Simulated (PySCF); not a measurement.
CH₄S, triplet, at the geometry of the source list (a higher spin typed on purpose: for a closed-shell molecule this is an excited state); PySCF with B3LYP/6-31G*.

PySCF was given this input:
```python
from pyscf import gto, scf, dft

mol = gto.M(
    atom='''
C    -0.503900   -0.013600    0.011400
S     1.125200    0.789300   -0.101800
H    -0.595800   -0.525800    0.963800
H    -1.239500    0.781400   -0.054100
H    -0.631100   -0.705000   -0.815500
H     1.845200   -0.326300   -0.003800
''',
    basis='6-31g*',
    charge=0,
    spin=2,
    verbose=4,
    symmetry=True,
)

mf = dft.UKS(mol)
mf.xc = 'b3lyp'
mf.kernel()
mf.analyze()
```

What the program printed (banner, timings and long lists left out):

```
PySCF version 2.14.0

[INPUT] verbose = 4
[INPUT] num. atoms = 6
[INPUT] num. electrons = 26
[INPUT] charge = 0
[INPUT] spin (= nelec alpha-beta = 2S) = 2
[INPUT] symmetry True subgroup None
[INPUT] Mole.unit = angstrom
[INPUT] Symbol           X                Y                Z      unit          X                Y                Z       unit  Magmom
[INPUT]  1 C     -0.503900000000  -0.013600000000   0.011400000000 AA   -0.952232994168  -0.025700275294   0.021542877820 Bohr   0.0
[INPUT]  2 S      1.125200000000   0.789300000000  -0.101800000000 AA    2.126319835361   1.491560830119  -0.192374119481 Bohr   0.0
[INPUT]  3 H     -0.595800000000  -0.525800000000   0.963800000000 AA   -1.125898825016  -0.993617996296   1.821318038856 Bohr   0.0
[INPUT]  4 H     -1.239500000000   0.781400000000  -0.054100000000 AA   -2.342315531398   1.476631993735  -0.102234183339 Bohr   0.0
[INPUT]  5 H     -0.631100000000  -0.705000000000  -0.815500000000 AA   -1.192606157213  -1.332256917818  -1.541071654583 Bohr   0.0
[INPUT]  6 H      1.845200000000  -0.326300000000  -0.003800000000 AA    3.486922645047  -0.616617634446  -0.007180959273 Bohr   0.0

nuclear repulsion = 56.4424557854179
point group symmetry = C1
symmetry origin: [0. 0. 0.]
symmetry axis x: [1. 0. 0.]
symmetry axis y: [0. 1. 0.]
symmetry axis z: [0. 0. 1.]
num. orbitals of irrep A = 40
number of shells = 22
number of NR pGTOs = 94
number of NR cGTOs = 40
basis = 6-31g*
ecp = {}

******** <class 'pyscf.dft.uks.UKS'> ********
method = UKS
initial guess = minao
damping factor = 0
level_shift factor = 0
DIIS = <class 'pyscf.scf.diis.CDIIS'>
diis_start_cycle = 1
diis_space = 8
diis_damp = 0
SCF conv_tol = 1e-09
SCF conv_tol_grad = None
SCF max_cycles = 50
direct_scf = True
direct_scf_tol = 1e-13
number electrons alpha = 14  beta = 12
XC library pyscf.dft.libxc version 7.1.2
    S. Lehtola, C. Steigemann, M. J. T. Oliveira, and M. A. L. Marques,  SoftwareX 7, 1–5 (2018)
XC functionals = b3lyp
    P. J. Stephens, F. J. Devlin, C. F. Chabalowski, and M. J. Frisch,  J. Phys. Chem. 98, 11623 (1994)
radial grids:
    Treutler-Ahlrichs [JCP 102, 346 (1995); DOI:10.1063/1.469408] (M4) radial grids

becke partition: Becke, JCP 88, 2547 (1988); DOI:10.1063/1.454033
pruning grids: <function nwchem_prune>
grids dens level: 3
symmetrized grids: True
atomic radii adjust function: <function treutler_atomic_radii_adjust>
small_rho_cutoff = 0
Set gradient conv threshold to 3.16228e-05
tot grids = 72232
init E= -438.663596485754

cycle= 1 E= -438.466586259304  delta_E= 0.197  |g|= 0.22  |ddm|= 3.36

cycle= 2 E= -438.44653064942  delta_E= 0.0201  |g|= 0.295  |ddm|= 1.85

cycle= 3 E= -438.495689234606  delta_E= -0.0492  |g|= 0.025  |ddm|= 0.942

cycle= 4 E= -438.496214568516  delta_E= -0.000525  |g|= 0.00922  |ddm|= 0.21

cycle= 5 E= -438.496314986094  delta_E= -0.0001  |g|= 0.00436  |ddm|= 0.0931

cycle= 6 E= -438.496339071737  delta_E= -2.41e-05  |g|= 0.00214  |ddm|= 0.0459

cycle= 7 E= -438.496352734188  delta_E= -1.37e-05  |g|= 0.000755  |ddm|= 0.0623

cycle= 8 E= -438.49635448409  delta_E= -1.75e-06  |g|= 0.000244  |ddm|= 0.0265

cycle= 9 E= -438.49635459475  delta_E= -1.11e-07  |g|= 4.71e-05  |ddm|= 0.00596

cycle= 10 E= -438.496354597263  delta_E= -2.51e-09  |g|= 1.62e-05  |ddm|= 0.00029

cycle= 11 E= -438.496354597595  delta_E= -3.31e-10  |g|= 4.75e-06  |ddm|= 8.69e-05

Extra cycle  E= -438.496354597603  delta_E= -8.53e-12  |g|= 4.65e-06  |ddm|= 1.6e-05
converged SCF energy = -438.496354597603  <S^2> = 2.0032746  2S+1 = 3.0021822
**** SCF Summaries ****
Total Energy =                        -438.496354597603045
Nuclear Repulsion Energy =              56.442455785417899
One-electron Energy =                 -714.699382566329177
Two-electron Energy =                  219.760572183308227
Two-electron Coulomb Energy =          252.393707667269211
DFT Exchange-Correlation Energy =      -32.633135483960970
**** MO energy ****
                             alpha | beta                alpha | beta
MO #1   energy= -88.9216934783848  | -88.9144988514229  occ= 1 | 1
MO #2   energy= -10.1825149098249  | -10.1760924919135  occ= 1 | 1
MO #3   energy= -7.99259449198335  | -7.98541988339098  occ= 1 | 1
MO #4   energy= -5.96215734587256  | -5.94538472660813  occ= 1 | 1
MO #5   energy= -5.95126843705535  | -5.94355799827812  occ= 1 | 1
MO #6   energy= -5.94904844003229  | -5.94150563584792  occ= 1 | 1
MO #7   energy= -0.819263572748555 | -0.78211219281457  occ= 1 | 1
MO #8   energy= -0.671172893180109 | -0.643633853700024 occ= 1 | 1
MO #9   energy= -0.468811908051882 | -0.445471863731671 occ= 1 | 1
MO #10  energy= -0.448783021281149 | -0.428734157562184 occ= 1 | 1
MO #11  energy= -0.406724265682251 | -0.38733833202273  occ= 1 | 1
MO #12  energy= -0.363790833678833 | -0.329344367459626 occ= 1 | 1
MO #13  energy= -0.315690059670357 | -0.177645921799621 occ= 1 | 0
MO #14  energy= -0.0501426517477985 | 0.0474916404476868 occ= 1 | 0
MO #15  energy= 0.0469874879042775 | 0.0828372657858201 occ= 0 | 0
MO #16  energy= 0.117894700346111  | 0.126844146470619  occ= 0 | 0
MO #17  energy= 0.143596068021822  | 0.152004885171582  occ= 0 | 0
MO #18  energy= 0.146881524221219  | 0.153688181972893  occ= 0 | 0
MO #19  energy= 0.319911254508077  | 0.343351176493895  occ= 0 | 0
MO #20  energy= 0.33541754543505   | 0.359562382948081  occ= 0 | 0
MO #21  energy= 0.338387792418265  | 0.371565161635318  occ= 0 | 0
MO #22  energy= 0.352654311725908  | 0.374980909111813  occ= 0 | 0

To work with the spin densities directly, `use mulliken_meta_spin()` only printing them here.

 ** Mulliken spin pop alpha/beta on meta-lowdin orthogonal AOs **
 ** Mulliken Spin Density (per AO)  **
spin_pop of  0 C 1s        0.00000
spin_pop of  0 C 2s        0.10505
spin_pop of  0 C 3s        0.00483
spin_pop of  0 C 2px       0.09270
spin_pop of  0 C 2py       0.02546
spin_pop of  0 C 2pz       0.01492
spin_pop of  0 C 3px       0.00297
spin_pop of  0 C 3py       0.00180
spin_pop of  0 C 3pz       0.00055
spin_pop of  0 C 3dxy     -0.00012
spin_pop of  0 C 3dyz      0.00022
spin_pop of  0 C 3dz^2     0.00002
spin_pop of  0 C 3dxz      0.00018
spin_pop of  0 C 3dx2-y2    0.00039
spin_pop of  1 S 1s        0.00000
spin_pop of  1 S 2s       -0.00000
spin_pop of  1 S 3s        0.01542
spin_pop of  1 S 4s        0.00087
spin_pop of  1 S 2px       0.00003
spin_pop of  1 S 2py      -0.00000
spin_pop of  1 S 2pz       0.00011
spin_pop of  1 S 3px       0.41773
spin_pop of  1 S 3py       0.00356
spin_pop of  1 S 3pz       0.92797
spin_pop of  1 S 4px       0.06052
spin_pop of  1 S 4py       0.00113
spin_pop of  1 S 4pz       0.00075
spin_pop of  1 S 3dxy      0.01638
spin_pop of  1 S 3dyz      0.00054
spin_pop of  1 S 3dz^2     0.00106
spin_pop of  1 S 3dxz      0.00029
spin_pop of  1 S 3dx2-y2    0.00979
spin_pop of  2 H 1s        0.03599
spin_pop of  2 H 2s        0.00460
spin_pop of  3 H 1s       -0.00561
spin_pop of  3 H 2s        0.00475
spin_pop of  4 H 1s        0.03600
spin_pop of  4 H 2s        0.00460
spin_pop of  5 H 1s        0.19325
spin_pop of  5 H 2s        0.02130
 ** Mulliken Spin Density (per atom)  **
spin density of  0 C =      0.24897
spin density of  1 S =      1.45615
spin density of  2 H =      0.04059
spin density of  3 H =     -0.00086
spin density of  4 H =      0.04060
spin density of  5 H =      0.21455
 ** Mulliken pop alpha/beta on meta-lowdin orthogonal AOs **
 ** Mulliken pop       alpha | beta **
pop of  0 C 1s        0.99994 | 0.99994
pop of  0 C 2s        0.62480 | 0.51974
pop of  0 C 3s        0.00576 | 0.00093
pop of  0 C 2px       0.58387 | 0.49116
pop of  0 C 2py       0.57427 | 0.54881
pop of  0 C 2pz       0.56769 | 0.55278
pop of  0 C 3px       0.00425 | 0.00128
pop of  0 C 3py       0.00325 | 0.00145
pop of  0 C 3pz       0.00151 | 0.00096
pop of  0 C 3dxy      0.00087 | 0.00099
pop of  0 C 3dyz      0.00107 | 0.00085
pop of  0 C 3dz^2     0.00089 | 0.00087
pop of  0 C 3dxz      0.00019 | 0.00001
pop of  0 C 3dx2-y2    0.00075 | 0.00036
pop of  1 S 1s        1.00000 | 1.00000
pop of  1 S 2s        0.99993 | 0.99993
pop of  1 S 3s        0.87885 | 0.86343
pop of  1 S 4s        0.00370 | 0.00283
pop of  1 S 2px       0.99996 | 0.99993
pop of  1 S 2py       0.99995 | 0.99995
pop of  1 S 2pz       0.99998 | 0.99987
pop of  1 S 3px       0.92615 | 0.50842
pop of  1 S 3py       0.70003 | 0.69647
pop of  1 S 3pz       0.98935 | 0.06138
pop of  1 S 4px       0.06872 | 0.00821
pop of  1 S 4py       0.00489 | 0.00376
pop of  1 S 4pz       0.00109 | 0.00034
pop of  1 S 3dxy      0.02366 | 0.00729
pop of  1 S 3dyz      0.00097 | 0.00043
pop of  1 S 3dz^2     0.00420 | 0.00314
pop of  1 S 3dxz      0.00082 | 0.00053
pop of  1 S 3dx2-y2    0.01254 | 0.00275
pop of  2 H 1s        0.45518 | 0.41919
pop of  2 H 2s        0.00853 | 0.00393
pop of  3 H 1s        0.43139 | 0.43699
pop of  3 H 2s        0.00877 | 0.00402
pop of  4 H 1s        0.45520 | 0.41919
pop of  4 H 2s        0.00853 | 0.00393
pop of  5 H 1s        0.62272 | 0.42947
pop of  5 H 2s        0.02578 | 0.00448
In total            14.00000 | 12.00000
 ** Mulliken atomic charges   ( Nelec_alpha | Nelec_beta ) **
charge of  0C =     -0.48926  (     3.36911      3.12014 )
charge of  1S =      0.22655  (     8.61480      7.15865 )
charge of  2H =      0.11316  (     0.46371      0.42312 )
charge of  3H =      0.11884  (     0.44015      0.44101 )
charge of  4H =      0.11315  (     0.46372      0.42313 )
charge of  5H =     -0.08244  (     0.64850      0.43395 )
Dipole moment(X, Y, Z, Debye): -0.77161, -1.14193,  0.13033
```
